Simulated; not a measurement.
Antifluorite Mg2Si, treated with r²SCAN0 (plane waves, PAW).

Settings: plane-wave cutoff 520 eV, 8×8×8 k mesh, Fermi–Dirac smearing 0.01 eV, scalar-relativistic PAW data made under PBE.

Cell (measured lattice):

```cif
data_Mg8Si4
_chemical_formula_sum 'Mg8 Si4'
_space_group_name_H-M_alt 'Fm-3m'
_space_group_IT_number 225
_space_group_name_Hall '-F 4 2 3'
_cell_length_a 6.34700
_cell_length_b 6.34700
_cell_length_c 6.34700
_cell_angle_alpha 90.000
_cell_angle_beta 90.000
_cell_angle_gamma 90.000
loop_
_atom_site_label
_atom_site_type_symbol
_atom_site_symmetry_multiplicity
_atom_site_Wyckoff_symbol
_atom_site_fract_x
_atom_site_fract_y
_atom_site_fract_z
_atom_site_occupancy
Mg1 Mg 8 c 0.25000 0.25000 0.25000 1
Si1 Si 4 a 0.00000 0.00000 0.00000 1
```
(The calculation used a cell of 3 atoms; values per cell refer to that cell.)

Task: Predict the band gap and smallest direct gap on the k points sampled.

Result: 
- band gap = 1.29 eV (on the SCF k mesh) (indirect)
- smallest direct gap on the k points sampled = 3.40 eV

Measured, for comparison: band gap 0.77 eV (temperature not stated, no zero-point or thermal correction, indirect, Γ–X; as tabulated in Ryu et al. (2019), arXiv:1905.06140). Computed (rounded) less measured: band gap +0.52 eV.

Note: cell and atoms aren't relaxed at this level (pressure -0.7 GPa).
